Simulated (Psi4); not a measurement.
CH₅N, charge -1, doublet, at the geometry of the source list (a state made from the parent by changing its charge; the spin is typed, not shown lowest) (a gas-phase anion, which may not be bound at this level), atoms displaced at random by about 0.08 Å a coordinate; PBE0/STO-3G, gradient in Psi4.

Here is a job for Psi4.
```
memory 2 GB

molecule {
-1 2
  C    -0.47945053    0.09558191    0.06274329
  N     0.69698969   -0.19086330   -0.28487260
  H    -1.11839600   -0.78087339   -0.66346085
  H    -0.92812283    1.11703751   -0.19476054
  H    -0.84474161   -0.27949632    0.99709877
  H     1.08546596   -1.05224599    0.09227470
  H     1.27794439    0.51189101    0.18369798
symmetry c1
no_reorient
no_com
}

set basis sto-3g
set reference uks

gradient('pbe0')
print_variables()
```

It wrote (shortened):

```
gradient() will perform analytic gradient computation.

   => Loading Basis Set <=

    Name: STO-3G
    Role: ORBITAL
    Keyword: BASIS

         ---------------------------------------------------------
                                   SCF
               by Justin Turney, Rob Parrish, Andy Simmonett
                          and Daniel G. A. Smith
                              UKS Reference
         ---------------------------------------------------------

  ==> Geometry <==

    Molecular point group: c1
    Full point group: C1

    Geometry (in Angstrom), charge = -1, multiplicity = 2:

       Center              X                  Y                   Z               Mass
    ------------   -----------------  -----------------  -----------------  -----------------
         C           -0.479450530000     0.095581910000     0.062743290000    12.000000000000
         N            0.696989690000    -0.190863300000    -0.284872600000    14.003074004430
         H           -1.118396000000    -0.780873390000    -0.663460850000     1.007825032230
         H           -0.928122830000     1.117037510000    -0.194760540000     1.007825032230
         H           -0.844741610000    -0.279496320000     0.997098770000     1.007825032230
         H            1.085465960000    -1.052245990000     0.092274700000     1.007825032230
         H            1.277944390000     0.511891010000     0.183697980000     1.007825032230

  Running in c1 symmetry.

  Rotational constants: A =      3.12005  B =      0.90682  C =      0.85083 [cm^-1]
  Rotational constants: A =  93536.67774  B =  27185.86203  C =  25507.26249 [MHz]
  Nuclear repulsion =   44.444829830728857

  Charge       = -1
  Multiplicity = 2
  Electrons    = 19
  Nalpha       = 10
  Nbeta        = 9

  ==> Algorithm <==

  SCF Algorithm Type is DF.
  DIIS enabled.
  MOM disabled.
  Fractional occupation disabled.
  Guess Type is SAD.
  Energy threshold   = 1.00e-08
  Density threshold  = 1.00e-08
  Integral threshold = 1.00e-12

  ==> Primary Basis <==

  Basis Set: STO-3G
    Blend: STO-3G
    Number of shells: 11
    Number of basis functions: 15
    Number of Cartesian functions: 15
    Spherical Harmonics?: true
    Max angular momentum: 1

  ==> DFT Potential <==

   => LibXC <=

    Version 7.1.2
    S. Lehtola, C. Steigemann, M. J. T. Oliveira, and M. A. L. Marques,  SoftwareX 7, 1–5 (2018) (10.1016/j.softx.2017.11.002)

   => Composite Functional: PBE0 <=

    PBE0 Hyb-GGA Exchange-Correlation Functional

    C. Adamo and V. Barone,  J. Chem. Phys. 110, 6158 (1999) (10.1063/1.478522)
    M. Ernzerhof and G. E. Scuseria,  J. Chem. Phys. 110, 5029 (1999) (10.1063/1.478401)

    Deriv               =              1
    GGA                 =           TRUE
    Meta                =          FALSE

    Exchange Hybrid     =           TRUE
    MP2 Hybrid          =          FALSE

   => Exchange Functionals <=

    0.7500   Perdew, Burke & Ernzerhof

   => Exact (HF) Exchange <=

    0.2500               HF

   => Correlation Functionals <=

    1.0000   Perdew, Burke & Ernzerhof

   => LibXC Density Thresholds  <==

    XC_HYB_GGA_XC_PBEH:  1.00E-15

   => Molecular Quadrature <=

    Radial Scheme          =       TREUTLER
    Pruning Scheme         =           NONE
    Nuclear Scheme         =       TREUTLER

    Blocking Scheme        =         OCTREE
    BS radius alpha        =              1
    Pruning alpha          =              1
    Radial Points          =             75
    Spherical Points       =            302
    Total Points           =         151061
    Total Blocks           =           1206
    Max Points             =            256
    Max Functions          =             15
    Weights Tolerance      =       1.00E-15

   => Loading Basis Set <=

    Name: (STO-3G AUX)
    Role: JKFIT
    Keyword: DF_BASIS_SCF

  ==> Integral Setup <==

  SCF_SUBTYPE=INCORE selected. In-core MEM_DF algorithm will be used.
  Using in-core AOs.

  ==> MemDFJK: Density-Fitted J/K Matrices <==

    J tasked:                   Yes
    K tasked:                   Yes
    wK tasked:                   No
    Algorithm:                 Core
    Schwarz Cutoff:           1E-12
    Mask sparsity (%):       0.0000
    Fitting Condition:        1E-10

   => Auxiliary Basis Set <=

  Basis Set: (STO-3G AUX)
    Blend: DEF2-UNIVERSAL-JKFIT
    Number of shells: 80
    Number of basis functions: 242
    Number of Cartesian functions: 282
    Spherical Harmonics?: true
    Max angular momentum: 4

  Minimum eigenvalue in the overlap matrix is 1.8883311302E-01.
  Reciprocal condition number of the overlap matrix is 7.6679166194E-02.
    Using symmetric orthogonalization.

  ==> Pre-Iterations <==

  SCF Guess: Superposition of Atomic Densities via on-the-fly atomic UHF (no occupation information).

   -------------------------
    Irrep   Nso     Nmo
   -------------------------
     A         15      15
   -------------------------
    Total      15      15
   -------------------------

  ==> Iterations <==

                           Total Energy        Delta E     RMS |[F,P]|

   @DF-UKS iter SAD:   -93.46621400718743   -9.34662e+01   0.00000e+00
   @DF-UKS iter   1:   -93.95810666376399   -4.91893e-01   1.55063e-02 ADIIS/DIIS
   @DF-UKS iter   2:   -93.99301688189084   -3.49102e-02   9.74652e-03 ADIIS/DIIS
   @DF-UKS iter   3:   -94.00931726198459   -1.63004e-02   1.22283e-03 ADIIS/DIIS
   @DF-UKS iter   4:   -94.00963714926674   -3.19887e-04   4.61862e-04 ADIIS/DIIS
   @DF-UKS iter   5:   -94.00970020806407   -6.30588e-05   1.39002e-04 ADIIS/DIIS
   @DF-UKS iter   6:   -94.00971247736835   -1.22693e-05   8.99019e-05 DIIS
   @DF-UKS iter   7:   -94.00971531595135   -2.83858e-06   2.71585e-05 DIIS
   @DF-UKS iter   8:   -94.00971585597890   -5.40028e-07   9.16024e-06 DIIS
   @DF-UKS iter   9:   -94.00971590657407   -5.05952e-08   1.72731e-06 DIIS
   @DF-UKS iter  10:   -94.00971590827385   -1.69977e-09   3.70041e-07 DIIS
[...]
  @DF-UKS Final Energy:   -94.00971590839106
[...]
    One-Electron Energy =                -220.8696919052581507
    Two-Electron Energy =                  93.5934946780314903
    DFT Exchange-Correlation Energy =     -11.1783485118932511
    Empirical Dispersion Energy =           0.0000000000000000
    VV10 Nonlocal Energy =                  0.0000000000000000
    Total Energy =                        -94.0097159083910583

  UHF NO Occupations:
  HONO-2 :    8  A 1.9997443
  HONO-1 :    9  A 1.9986346
  HONO-0 :   10  A 1.0000000
  LUNO+0 :   11  A 0.0013654
  LUNO+1 :   12  A 0.0002557
  LUNO+2 :   13  A 0.0001241
  LUNO+3 :   14  A 0.0000577

Computation Completed

Properties will be evaluated at   0.000000,   0.000000,   0.000000 [a0]

Properties computed using the SCF density matrix

 Multipole Moments:

 ------------------------------------------------------------------------------------
     Multipole            Electronic (a.u.)      Nuclear  (a.u.)        Total (a.u.)
 ------------------------------------------------------------------------------------

 L = 1.  Multiply by 2.5417464519 to convert [e a0] to [Debye]
 Dipole X            :         -2.0324521            2.7861641            0.7537120
 Dipole Y            :          2.6577265           -2.3550501            0.3026764
 Dipole Z            :          3.0805037           -2.2729596            0.8075441
 Magnitude           :                                                    1.1453481

 ------------------------------------------------------------------------------------

         ------------------------------------------------------------
                                   SCF GRAD
                          Rob Parrish, Justin Turney,
                       Andy Simmonett, and Alex Sokolov
         ------------------------------------------------------------

  ==> Geometry <==

    Molecular point group: c1
    Full point group: C1

    Geometry (in Angstrom), charge = -1, multiplicity = 2:

       Center              X                  Y                   Z               Mass
    ------------   -----------------  -----------------  -----------------  -----------------
         C           -0.479450530000     0.095581910000     0.062743290000    12.000000000000
         N            0.696989690000    -0.190863300000    -0.284872600000    14.003074004430
         H           -1.118396000000    -0.780873390000    -0.663460850000     1.007825032230
         H           -0.928122830000     1.117037510000    -0.194760540000     1.007825032230
         H           -0.844741610000    -0.279496320000     0.997098770000     1.007825032230
         H            1.085465960000    -1.052245990000     0.092274700000     1.007825032230
         H            1.277944390000     0.511891010000     0.183697980000     1.007825032230

  Nuclear repulsion =   44.444829830728857

  ==> Basis Set <==

  Basis Set: STO-3G
    Blend: STO-3G
    Number of shells: 11
    Number of basis functions: 15
    Number of Cartesian functions: 15
    Spherical Harmonics?: true
    Max angular momentum: 1

  ==> DFJKGrad: Density-Fitted SCF Gradients <==

    Gradient:                    1
    J tasked:                  Yes
    K tasked:                  Yes
    wK tasked:                  No
    Integrals threads:           1
    Schwarz Cutoff:          1E-12
    Fitting Condition:       1E-10

   => Auxiliary Basis Set <=

  Basis Set: (STO-3G AUX)
    Blend: DEF2-UNIVERSAL-JKFIT
    Number of shells: 80
    Number of basis functions: 242
    Number of Cartesian functions: 282
    Spherical Harmonics?: true
    Max angular momentum: 4

  ==> DFT Potential <==

   => LibXC <=

    Version 7.1.2
    S. Lehtola, C. Steigemann, M. J. T. Oliveira, and M. A. L. Marques,  SoftwareX 7, 1–5 (2018) (10.1016/j.softx.2017.11.002)

   => Composite Functional: PBE0 <=

    PBE0 Hyb-GGA Exchange-Correlation Functional

    C. Adamo and V. Barone,  J. Chem. Phys. 110, 6158 (1999) (10.1063/1.478522)
    M. Ernzerhof and G. E. Scuseria,  J. Chem. Phys. 110, 5029 (1999) (10.1063/1.478401)

    Deriv               =              1
    GGA                 =           TRUE
    Meta                =          FALSE

    Exchange Hybrid     =           TRUE
    MP2 Hybrid          =          FALSE

   => Exchange Functionals <=

    0.7500   Perdew, Burke & Ernzerhof

   => Exact (HF) Exchange <=

    0.2500               HF

   => Correlation Functionals <=

    1.0000   Perdew, Burke & Ernzerhof

   => LibXC Density Thresholds  <==

    XC_HYB_GGA_XC_PBEH:  1.00E-15

   => Molecular Quadrature <=

    Radial Scheme          =       TREUTLER
    Pruning Scheme         =           NONE
    Nuclear Scheme         =       TREUTLER

    Blocking Scheme        =         OCTREE
    BS radius alpha        =              1
    Pruning alpha          =              1
    Radial Points          =             75
    Spherical Points       =            302
    Total Points           =         151061
    Total Blocks           =           1206
    Max Points             =            256
    Max Functions          =             15
    Weights Tolerance      =       1.00E-15

  -Total Gradient:
     Atom            X                  Y                   Z
    ------   -----------------  -----------------  -----------------
       1        0.160573039752    -0.083622682203    -0.097470636929
       2       -0.156136508167    -0.028089404269     0.091269267335
       3        0.079747953190     0.059049139138     0.070822343465
       4        0.031954333907     0.005547984980     0.023197245681
       5        0.008369675703    -0.009797698466    -0.039576449961
       6       -0.039339289712     0.084745271478    -0.016109518475
       7       -0.085172308101    -0.027830034583    -0.032134472177

  Variable Map:
  ----------------------------------------------------------------------------
[...]
  Array Variable Map:
  ----------------------------------------------------------------------------
[...]
[...]
```
